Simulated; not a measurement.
# Be₂H (doublet): wB97M-V, B2PLYP, PBE-QIDH, RPA-PBE over vertical spin and charge gaps, aug-cc-pVDZ

Aim: run Be₂H (doublet) with these functionals over vertical spin and charge gaps, and hold them against the top wave-function level at the same points.

Computed with an electronic-structure code, Gaussian basis. Level: aug-cc-pVDZ, all electrons in the functionals, frozen cores in the correlation of double hybrids and RPA.

The runs, in order: wB97M-V, B2PLYP, PBE-QIDH, RPA-PBE, at charge 0, doublet; charge -1, singlet; charge -1, triplet; charge 0, quartet; charge 1, singlet; charge 1, triplet (not every functional at every point).

28 further runs of the same task are left out: 7 for a known fault of the program, 9 that didn't finish, 12 set aside as unsound or not needed.

## 1. The geometry

The geometry is a PBE0/def2-TZVP stationary point (not a proven minimum).

3 atoms, charge 0, spin multiplicity 2.

Atoms are counted from 1 here; the program's logs count them from 0.

Bond lengths: Be1–H3 1.348 Å.

No dispersion term is added; wB97M-V holds VV10 nonlocal correlation.

The geometry shown and the zero of energy belong to the point charge 0, doublet. The yardstick, FCI, and other wave-function levels (R restricted, U unrestricted, valence and pair active spaces) come from earlier runs.

## 2. wB97M-V, charge 0, doublet

Contents of in.yaml:

```yaml
crystal:
  periodic: [false, false, false]
  atoms:
    - {symbol: Be, position_ang: [0.000000, 0.000000, 0.266601]}
    - {symbol: Be, position_ang: [0.000000, 0.000000, -1.881688]}
    - {symbol: H, position_ang: [0.000000, 0.000000, 1.615087]}
basis:
  gaussian: {orbitals: aug-cc-pVDZ}
magnetization: {spin_polarized: true, initial_magnetization: 1}
hamiltonian: {xc: {name: wB97M-V}}
output: {orbitals: {seedname: orbitals}}
```

Launch:

```sh
$ dft run in.yaml --threads 1 --pin off --events-out ev --progress --plain --max-ram 2393MiB
```

What it wrote, cut to the lines that bear on the results:

```text
Functional definition: wB97M-V
  name "wB97M-V"
  cite "Mardirossian & Head-Gordon, J. Chem. Phys. 144, 214110 (2016) doi:10.1063/1.4952647"
  cite "Becke, J. Chem. Phys. 107, 8554 (1997) doi:10.1063/1.475007"
  cite "Vydrov & Van Voorhis, J. Chem. Phys. 133, 244103 (2010) doi:10.1063/1.3521275"
  # Of w^i u^j: cxij and so on, Table III.
[...]
  gx(w, u) = 1 - cx + cx01*u + cx10*w
  gss(w, u) = css00 + css04*u^4 + css10*w + css20*w^2 + css43*w^4*u^3
  gos(w, u) = cos00 + cos10*w + (cos20 + cos21*u)*w^2 + (cos60 + cos61*u)*w^6
[...]
      + integral(e_c_pw_mod_opposite_spin*gos(b97_w_opposite, b97_u_opposite)) + vv10(b, c)
408 factors; their error is unknown
236 factors; integrals over basis functions are off by at most 9.3e-5 eV
[...]
mean field -814.68752473 eV, -29.9392143187 hartree, gradient 5.3e-5 eV, S^2 0.750682; 1 other end points of the search recorded, 0 dependent functions left out
reference -814.68759649 eV, -29.9392169559 hartree; 5, 4 occupied and 50, 51 virtual orbitals, 408 factors
Total energy: -814.68759649 eV, -29.9392169559 hartree
```

Run time: 4.4 s. Hardware: 1 thread of Arm Neoverse V1, shared host.

From the report: ⟨S²⟩ of the determinant 0.751 (pure doublet: 0.75).

## 3. wB97M-V, charge -1, singlet

Changes to in.yaml since step 2:

```diff
@@ -8,4 +8,5 @@
   gaussian: {orbitals: aug-cc-pVDZ}
-magnetization: {spin_polarized: true, initial_magnetization: 1}
+total_charge: -1
+magnetization: {spin_polarized: true, initial_magnetization: 0}
 hamiltonian: {xc: {name: wB97M-V}}
-output: {orbitals: {seedname: orbitals}}
+output: {forces: true, orbitals: {seedname: orbitals}}
```

The command is unchanged.

What it wrote, cut to the lines that bear on the results:

```text
Functional definition: wB97M-V
  name "wB97M-V"
  cite "Mardirossian & Head-Gordon, J. Chem. Phys. 144, 214110 (2016) doi:10.1063/1.4952647"
  cite "Becke, J. Chem. Phys. 107, 8554 (1997) doi:10.1063/1.475007"
  cite "Vydrov & Van Voorhis, J. Chem. Phys. 133, 244103 (2010) doi:10.1063/1.3521275"
  # Of w^i u^j: cxij and so on, Table III.
[...]
  gx(w, u) = 1 - cx + cx01*u + cx10*w
  gss(w, u) = css00 + css04*u^4 + css10*w + css20*w^2 + css43*w^4*u^3
  gos(w, u) = cos00 + cos10*w + (cos20 + cos21*u)*w^2 + (cos60 + cos61*u)*w^6
[...]
      + integral(e_c_pw_mod_opposite_spin*gos(b97_w_opposite, b97_u_opposite)) + vv10(b, c)
408 factors; their error is unknown
236 factors; integrals over basis functions are off by at most 9.3e-5 eV
[...]
a density is far from that of the atoms, so the factors are made again for it
522 factors; integrals over basis functions are off by at most 1.0e-3 eV
236 factors; integrals over basis functions are off by at most 9.3e-5 eV
mean field -814.97848291 eV, -29.9499068348 hartree, gradient 5.0e-7 eV, S^2 0.590216; 0 other end points of the search recorded, 0 dependent functions left out
[...]
reference -814.97837350 eV, -29.9499028138 hartree; 5, 5 occupied and 50, 50 virtual orbitals, 522 factors
Total energy: -814.97837350 eV, -29.9499028138 hartree
Atom 0 at     0.000000     0.000000     0.266601 Å, force    -0.000000    -0.000000    -0.341930 eV/Å
Atom 1 at     0.000000     0.000000    -1.881688 Å, force     0.000000     0.000000    -0.076333 eV/Å
Atom 2 at     0.000000     0.000000     1.615087 Å, force     0.000000     0.000000     0.418262 eV/Å
Dipole moment:    -0.000000    -0.000000     1.549940 e Å
```

Run time: 42 s. Hardware: 1 thread of Arm Neoverse V1, shared host.

From the report: ⟨S²⟩ of the determinant 0.590 (pure singlet: 0.00). The determinant is far from a pure spin state, so its energy mixes those of several spin states (harmless only where they are near-degenerate, as at dissociation).

From charge 0, doublet: -6.7 kcal/mol.

## 4. wB97M-V, charge -1, triplet

Changes to in.yaml since step 3:

```diff
@@ -9,3 +9,3 @@
 total_charge: -1
-magnetization: {spin_polarized: true, initial_magnetization: 0}
+magnetization: {spin_polarized: true, initial_magnetization: 2}
 hamiltonian: {xc: {name: wB97M-V}}
```

Same command.

What it wrote, cut to the lines that bear on the results:

```text
Functional definition: wB97M-V
  name "wB97M-V"
  cite "Mardirossian & Head-Gordon, J. Chem. Phys. 144, 214110 (2016) doi:10.1063/1.4952647"
  cite "Becke, J. Chem. Phys. 107, 8554 (1997) doi:10.1063/1.475007"
  cite "Vydrov & Van Voorhis, J. Chem. Phys. 133, 244103 (2010) doi:10.1063/1.3521275"
  # Of w^i u^j: cxij and so on, Table III.
[...]
  gx(w, u) = 1 - cx + cx01*u + cx10*w
  gss(w, u) = css00 + css04*u^4 + css10*w + css20*w^2 + css43*w^4*u^3
  gos(w, u) = cos00 + cos10*w + (cos20 + cos21*u)*w^2 + (cos60 + cos61*u)*w^6
[...]
      + integral(e_c_pw_mod_opposite_spin*gos(b97_w_opposite, b97_u_opposite)) + vv10(b, c)
408 factors; their error is unknown
236 factors; integrals over basis functions are off by at most 9.3e-5 eV
[...]
a density is far from that of the atoms, so the factors are made again for it
516 factors; integrals over basis functions are off by at most 1.0e-3 eV
236 factors; integrals over basis functions are off by at most 9.3e-5 eV
mean field -815.15947249 eV, -29.9565580792 hartree, gradient 2.3e-5 eV, S^2 2.001037; 0 other end points of the search recorded, 0 dependent functions left out
[...]
reference -815.15946718 eV, -29.9565578838 hartree; 6, 4 occupied and 49, 51 virtual orbitals, 516 factors
Total energy: -815.15946718 eV, -29.9565578838 hartree
Atom 0 at     0.000000     0.000000     0.266601 Å, force    -0.000000     0.000000    -0.955402 eV/Å
Atom 1 at     0.000000     0.000000    -1.881688 Å, force     0.000000     0.000000     0.677945 eV/Å
Atom 2 at     0.000000     0.000000     1.615087 Å, force    -0.000000    -0.000000     0.277457 eV/Å
Dipole moment:     0.000000     0.000000     0.618827 e Å
```

Run time: 29 s. Hardware: 1 thread of Arm Neoverse V1, shared host.

From the report: ⟨S²⟩ of the determinant 2.001 (pure triplet: 2.00).

From charge 0, doublet: -10.9 kcal/mol.

## 5. wB97M-V, charge 0, quartet

Changes to in.yaml since step 4:

```diff
@@ -8,4 +8,3 @@
   gaussian: {orbitals: aug-cc-pVDZ}
-total_charge: -1
-magnetization: {spin_polarized: true, initial_magnetization: 2}
+magnetization: {spin_polarized: true, initial_magnetization: 3}
 hamiltonian: {xc: {name: wB97M-V}}
```

Same command.

What it wrote, cut to the lines that bear on the results:

```text
Functional definition: wB97M-V
  name "wB97M-V"
  cite "Mardirossian & Head-Gordon, J. Chem. Phys. 144, 214110 (2016) doi:10.1063/1.4952647"
  cite "Becke, J. Chem. Phys. 107, 8554 (1997) doi:10.1063/1.475007"
  cite "Vydrov & Van Voorhis, J. Chem. Phys. 133, 244103 (2010) doi:10.1063/1.3521275"
  # Of w^i u^j: cxij and so on, Table III.
[...]
  gx(w, u) = 1 - cx + cx01*u + cx10*w
  gss(w, u) = css00 + css04*u^4 + css10*w + css20*w^2 + css43*w^4*u^3
  gos(w, u) = cos00 + cos10*w + (cos20 + cos21*u)*w^2 + (cos60 + cos61*u)*w^6
[...]
      + integral(e_c_pw_mod_opposite_spin*gos(b97_w_opposite, b97_u_opposite)) + vv10(b, c)
408 factors; their error is unknown
236 factors; integrals over basis functions are off by at most 9.3e-5 eV
[...]
mean field -811.44879948 eV, -29.8201933611 hartree, gradient 2.8e-5 eV, S^2 3.750656; 2 other end points of the search recorded, 0 dependent functions left out
[...]
reference -811.44888761 eV, -29.8201965998 hartree; 6, 3 occupied and 49, 52 virtual orbitals, 408 factors
Total energy: -811.44888761 eV, -29.8201965998 hartree
Atom 0 at     0.000000     0.000000     0.266601 Å, force    -0.000000    -0.000000     0.331215 eV/Å
Atom 1 at     0.000000     0.000000    -1.881688 Å, force    -0.000000     0.000000    -0.200248 eV/Å
Atom 2 at     0.000000     0.000000     1.615087 Å, force    -0.000000    -0.000000    -0.130967 eV/Å
Dipole moment:     0.000000     0.000000     0.082459 e Å
```

Run time: 8.5 s. Hardware: 1 thread of Arm Neoverse V1, shared host.

From the report: ⟨S²⟩ of the determinant 3.751 (pure quartet: 3.75).

From charge 0, doublet: +74.7 kcal/mol.

## 6. wB97M-V, charge 1, singlet

Changes to in.yaml since step 5:

```diff
@@ -8,3 +8,3 @@
   gaussian: {orbitals: aug-cc-pVDZ}
-magnetization: {spin_polarized: true, initial_magnetization: 3}
+total_charge: 1
 hamiltonian: {xc: {name: wB97M-V}}
```

The command is unchanged.

What it wrote, cut to the lines that bear on the results:

```text
Functional definition: wB97M-V
  name "wB97M-V"
  cite "Mardirossian & Head-Gordon, J. Chem. Phys. 144, 214110 (2016) doi:10.1063/1.4952647"
  cite "Becke, J. Chem. Phys. 107, 8554 (1997) doi:10.1063/1.475007"
  cite "Vydrov & Van Voorhis, J. Chem. Phys. 133, 244103 (2010) doi:10.1063/1.3521275"
  # Of w^i u^j: cxij and so on, Table III.
[...]
  gx(w, u) = 1 - cx + cx01*u + cx10*w
  gss(w, u) = css00 + css04*u^4 + css10*w + css20*w^2 + css43*w^4*u^3
  gos(w, u) = cos00 + cos10*w + (cos20 + cos21*u)*w^2 + (cos60 + cos61*u)*w^6
[...]
      + integral(e_c_pw_mod_opposite_spin*gos(b97_w_opposite, b97_u_opposite)) + vv10(b, c)
408 factors; their error is unknown
236 factors; integrals over basis functions are off by at most 9.3e-5 eV
[...]
a density is far from that of the atoms, so the factors are made again for it
514 factors; integrals over basis functions are off by at most 1.0e-3 eV
236 factors; integrals over basis functions are off by at most 9.3e-5 eV
mean field -807.77039615 eV, -29.6850145321 hartree, gradient 2.6e-5 eV, S^2 0.000000; 0 other end points of the search recorded, 0 dependent functions left out
[...]
reference -807.77045443 eV, -29.6850166740 hartree; 4, 4 occupied and 51, 51 virtual orbitals, 514 factors
Total energy: -807.77045443 eV, -29.6850166740 hartree
Atom 0 at     0.000000     0.000000     0.266601 Å, force    -0.000000     0.000000     0.632982 eV/Å
Atom 1 at     0.000000     0.000000    -1.881688 Å, force    -0.000000     0.000000    -0.061015 eV/Å
Atom 2 at     0.000000     0.000000     1.615087 Å, force     0.000000    -0.000000    -0.571967 eV/Å
Dipole moment:    -0.000000     0.000000    -1.181413 e Å
```

Wall time 4.7 s (1 thread of Arm Neoverse V1, shared host).

From charge 0, doublet: +159.5 kcal/mol.

## 7. wB97M-V, charge 1, triplet

Changes to in.yaml since step 6:

```diff
@@ -9,2 +9,3 @@
 total_charge: 1
+magnetization: {spin_polarized: true, initial_magnetization: 2}
 hamiltonian: {xc: {name: wB97M-V}}
```

Launched as before.

What it wrote, cut to the lines that bear on the results:

```text
Functional definition: wB97M-V
  name "wB97M-V"
  cite "Mardirossian & Head-Gordon, J. Chem. Phys. 144, 214110 (2016) doi:10.1063/1.4952647"
  cite "Becke, J. Chem. Phys. 107, 8554 (1997) doi:10.1063/1.475007"
  cite "Vydrov & Van Voorhis, J. Chem. Phys. 133, 244103 (2010) doi:10.1063/1.3521275"
  # Of w^i u^j: cxij and so on, Table III.
[...]
  gx(w, u) = 1 - cx + cx01*u + cx10*w
  gss(w, u) = css00 + css04*u^4 + css10*w + css20*w^2 + css43*w^4*u^3
  gos(w, u) = cos00 + cos10*w + (cos20 + cos21*u)*w^2 + (cos60 + cos61*u)*w^6
[...]
      + integral(e_c_pw_mod_opposite_spin*gos(b97_w_opposite, b97_u_opposite)) + vv10(b, c)
408 factors; their error is unknown
236 factors; integrals over basis functions are off by at most 9.3e-5 eV
[...]
mean field -804.66023767 eV, -29.5707183163 hartree, gradient 4.0e-5 eV, S^2 2.004349; 1 other end points of the search recorded, 0 dependent functions left out
[...]
reference -804.66030003 eV, -29.5707206078 hartree; 5, 3 occupied and 50, 52 virtual orbitals, 408 factors
Total energy: -804.66030003 eV, -29.5707206078 hartree
Atom 0 at     0.000000     0.000000     0.266601 Å, force     0.000000    -0.000000     1.292900 eV/Å
Atom 1 at     0.000000     0.000000    -1.881688 Å, force    -0.000000     0.000000    -1.583996 eV/Å
Atom 2 at     0.000000     0.000000     1.615087 Å, force     0.000000    -0.000000     0.291096 eV/Å
Dipole moment:    -0.000000     0.000000    -0.062471 e Å
```

Run time: 10 s. Hardware: 1 thread of Arm Neoverse V1, shared host.

From the report: ⟨S²⟩ of the determinant 2.004 (pure triplet: 2.00).

From charge 0, doublet: +231.2 kcal/mol.

## 8. B2PLYP, charge 0, doublet

Contents of in.yaml:

```yaml
crystal:
  periodic: [false, false, false]
  atoms:
    - {symbol: Be, position_ang: [0.000000, 0.000000, 0.266601]}
    - {symbol: Be, position_ang: [0.000000, 0.000000, -1.881688]}
    - {symbol: H, position_ang: [0.000000, 0.000000, 1.615087]}
basis:
  gaussian: {orbitals: aug-cc-pVDZ}
magnetization: {spin_polarized: true, initial_magnetization: 1}
hamiltonian: {xc: {name: B2PLYP}}
correlation: {electrons: outside_noble_gas}
```

The command is unchanged.

What it wrote, cut to the lines that bear on the results:

```text
Functional definition: B2PLYP
  name "B2PLYP"
  cite "Grimme, J. Chem. Phys. 124, 034108 (2006) doi:10.1063/1.2148954"
  cite "Becke, Phys. Rev. A 38, 3098 (1988) doi:10.1103/PhysRevA.38.3098"
  cite "Lee, Yang & Parr, Phys. Rev. B 37, 785 (1988) doi:10.1103/PhysRevB.37.785"
[...]
503 factors; integrals over basis functions are off by at most 1.0e-3 eV
[...]
mean field -813.86473509 eV, -29.9089773571 hartree, gradient 3.7e-6 eV, S^2 0.754205; 2 other end points of the search recorded, 0 dependent functions left out
2 core orbitals not correlated: weight in the atoms' cores, before any rotation towards them, 1.000 or more for the frozen orbitals, at most 0.000 for the correlated occupied ones
reference -813.86488651 eV, -29.9089829218 hartree; 3, 2 occupied and 50, 51 virtual orbitals, 503 factors
second order -2.02064833 eV of doubles, -0.00000000 eV of singles
Total energy: -814.41046156 eV, -29.9290324350 hartree
```

It took 1.5 s on 1 thread of Arm Neoverse V1, shared host.

From the report: ⟨S²⟩ of the determinant 0.754 (pure doublet: 0.75).

## 9. B2PLYP, charge -1, singlet

Changes to in.yaml since step 8:

```diff
@@ -8,3 +8,4 @@
   gaussian: {orbitals: aug-cc-pVDZ}
-magnetization: {spin_polarized: true, initial_magnetization: 1}
+total_charge: -1
+magnetization: {spin_polarized: true, initial_magnetization: 0}
 hamiltonian: {xc: {name: B2PLYP}}
```

Launched as before.

What it wrote, cut to the lines that bear on the results:

```text
Functional definition: B2PLYP
  name "B2PLYP"
  cite "Grimme, J. Chem. Phys. 124, 034108 (2006) doi:10.1063/1.2148954"
  cite "Becke, Phys. Rev. A 38, 3098 (1988) doi:10.1103/PhysRevA.38.3098"
  cite "Lee, Yang & Parr, Phys. Rev. B 37, 785 (1988) doi:10.1103/PhysRevB.37.785"
[...]
503 factors; integrals over basis functions are off by at most 1.0e-3 eV
[...]
mean field -813.98562878 eV, -29.9134201183 hartree, gradient 2.2e-8 eV, S^2 1.011277; 15 other end points of the search recorded, 0 dependent functions left out
2 core orbitals not correlated: weight in the atoms' cores, before any rotation towards them, 1.000 or more for the frozen orbitals, at most 0.000 for the correlated occupied ones
reference -813.98575583 eV, -29.9134247873 hartree; 3, 3 occupied and 50, 50 virtual orbitals, 503 factors
second order -2.53390616 eV of doubles, -0.00000000 eV of singles
Total energy: -814.66991049 eV, -29.9385670075 hartree
```

It took 27 s on 1 thread of Arm Neoverse V1, shared host.

From the report: ⟨S²⟩ of the determinant 1.011 (pure singlet: 0.00). The determinant is far from a pure spin state, so its energy mixes those of several spin states (harmless only where they are near-degenerate, as at dissociation).

From charge 0, doublet: -6.0 kcal/mol.

## 10. B2PLYP, charge -1, triplet

Changes to in.yaml since step 9:

```diff
@@ -9,3 +9,3 @@
 total_charge: -1
-magnetization: {spin_polarized: true, initial_magnetization: 0}
+magnetization: {spin_polarized: true, initial_magnetization: 2}
 hamiltonian: {xc: {name: B2PLYP}}
```

Launched as before.

What it wrote, cut to the lines that bear on the results:

```text
Functional definition: B2PLYP
  name "B2PLYP"
  cite "Grimme, J. Chem. Phys. 124, 034108 (2006) doi:10.1063/1.2148954"
  cite "Becke, Phys. Rev. A 38, 3098 (1988) doi:10.1103/PhysRevA.38.3098"
  cite "Lee, Yang & Parr, Phys. Rev. B 37, 785 (1988) doi:10.1103/PhysRevB.37.785"
[...]
503 factors; integrals over basis functions are off by at most 1.0e-3 eV
[...]
mean field -814.10703467 eV, -29.9178817024 hartree, gradient 3.9e-6 eV, S^2 2.005547; 16 other end points of the search recorded, 0 dependent functions left out
2 core orbitals not correlated: weight in the atoms' cores, before any rotation towards them, 1.000 or more for the frozen orbitals, at most 0.000 for the correlated occupied ones
reference -814.10716273 eV, -29.9178864087 hartree; 4, 2 occupied and 49, 51 virtual orbitals, 503 factors
second order -2.57387056 eV of doubles, -0.00000000 eV of singles
Total energy: -814.80210778 eV, -29.9434251682 hartree
```

Wall time 14 s (1 thread of Arm Neoverse V1, shared host).

From the report: ⟨S²⟩ of the determinant 2.006 (pure triplet: 2.00).

From charge 0, doublet: -9.0 kcal/mol.

## 11. B2PLYP, charge 0, quartet

Changes to in.yaml since step 10:

```diff
@@ -8,4 +8,3 @@
   gaussian: {orbitals: aug-cc-pVDZ}
-total_charge: -1
-magnetization: {spin_polarized: true, initial_magnetization: 2}
+magnetization: {spin_polarized: true, initial_magnetization: 3}
 hamiltonian: {xc: {name: B2PLYP}}
```

Same command.

What it wrote, cut to the lines that bear on the results:

```text
Functional definition: B2PLYP
  name "B2PLYP"
  cite "Grimme, J. Chem. Phys. 124, 034108 (2006) doi:10.1063/1.2148954"
  cite "Becke, Phys. Rev. A 38, 3098 (1988) doi:10.1103/PhysRevA.38.3098"
  cite "Lee, Yang & Parr, Phys. Rev. B 37, 785 (1988) doi:10.1103/PhysRevB.37.785"
[...]
503 factors; integrals over basis functions are off by at most 1.0e-3 eV
[...]
mean field -810.99299746 eV, -29.8034429457 hartree, gradient 2.0e-6 eV, S^2 3.751138; 3 other end points of the search recorded, 0 dependent functions left out
2 core orbitals not correlated: weight in the atoms' cores, before any rotation towards them, 1.000 or more for the frozen orbitals, at most 0.000 for the correlated occupied ones
reference -810.99316575 eV, -29.8034491306 hartree; 4, 1 occupied and 49, 52 virtual orbitals, 503 factors
second order -1.35300244 eV of doubles, -0.00000000 eV of singles
Total energy: -811.35847641 eV, -29.8168740497 hartree
```

It took 2.2 s on 1 thread of Arm Neoverse V1, shared host.

From the report: ⟨S²⟩ of the determinant 3.751 (pure quartet: 3.75).

From charge 0, doublet: +70.4 kcal/mol.

## 12. B2PLYP, charge 1, singlet

Changes to in.yaml since step 11:

```diff
@@ -8,3 +8,3 @@
   gaussian: {orbitals: aug-cc-pVDZ}
-magnetization: {spin_polarized: true, initial_magnetization: 3}
+total_charge: 1
 hamiltonian: {xc: {name: B2PLYP}}
```

Launched as before.

What it wrote, cut to the lines that bear on the results:

```text
Functional definition: B2PLYP
  name "B2PLYP"
  cite "Grimme, J. Chem. Phys. 124, 034108 (2006) doi:10.1063/1.2148954"
  cite "Becke, Phys. Rev. A 38, 3098 (1988) doi:10.1103/PhysRevA.38.3098"
  cite "Lee, Yang & Parr, Phys. Rev. B 37, 785 (1988) doi:10.1103/PhysRevB.37.785"
[...]
503 factors; integrals over basis functions are off by at most 1.0e-3 eV
[...]
a density is far from that of the atoms, so the factors are made again for it
513 factors; integrals over basis functions are off by at most 1.0e-3 eV
[...]
mean field -806.73619121 eV, -29.6470082014 hartree, gradient 9.8e-7 eV, S^2 0.000000; 1 other end points of the search recorded, 0 dependent functions left out
2 core orbitals not correlated: weight in the atoms' cores, before any rotation towards them, 1.000 or more for the frozen orbitals, at most 0.000 for the correlated occupied ones
reference -806.73633578 eV, -29.6470135145 hartree; 2, 2 occupied and 51, 51 virtual orbitals, 513 factors
second order -1.88081766 eV of doubles, -0.00000000 eV of singles
Total energy: -807.24415655 eV, -29.6656755836 hartree
```

Wall time 1.9 s (1 thread of Arm Neoverse V1, shared host).

From charge 0, doublet: +165.3 kcal/mol.

## 13. B2PLYP, charge 1, triplet

Changes to in.yaml since step 12:

```diff
@@ -9,2 +9,3 @@
 total_charge: 1
+magnetization: {spin_polarized: true, initial_magnetization: 2}
 hamiltonian: {xc: {name: B2PLYP}}
```

Same command.

What it wrote, cut to the lines that bear on the results:

```text
Functional definition: B2PLYP
  name "B2PLYP"
  cite "Grimme, J. Chem. Phys. 124, 034108 (2006) doi:10.1063/1.2148954"
  cite "Becke, Phys. Rev. A 38, 3098 (1988) doi:10.1103/PhysRevA.38.3098"
  cite "Lee, Yang & Parr, Phys. Rev. B 37, 785 (1988) doi:10.1103/PhysRevB.37.785"
[...]
503 factors; integrals over basis functions are off by at most 1.0e-3 eV
[...]
mean field -804.25008354 eV, -29.5556454300 hartree, gradient 6.2e-6 eV, S^2 2.009373; 2 other end points of the search recorded, 0 dependent functions left out
2 core orbitals not correlated: weight in the atoms' cores, before any rotation towards them, 1.000 or more for the frozen orbitals, at most 0.000 for the correlated occupied ones
reference -804.25023714 eV, -29.5556510746 hartree; 3, 1 occupied and 50, 52 virtual orbitals, 503 factors
second order -1.09941102 eV of doubles, -0.00000000 eV of singles
Total energy: -804.54707812 eV, -29.5665597792 hartree
```

Wall time 1.5 s (1 thread of Arm Neoverse V1, shared host).

From the report: ⟨S²⟩ of the determinant 2.009 (pure triplet: 2.00).

From charge 0, doublet: +227.5 kcal/mol.

(Continued in part 2 of 2.)
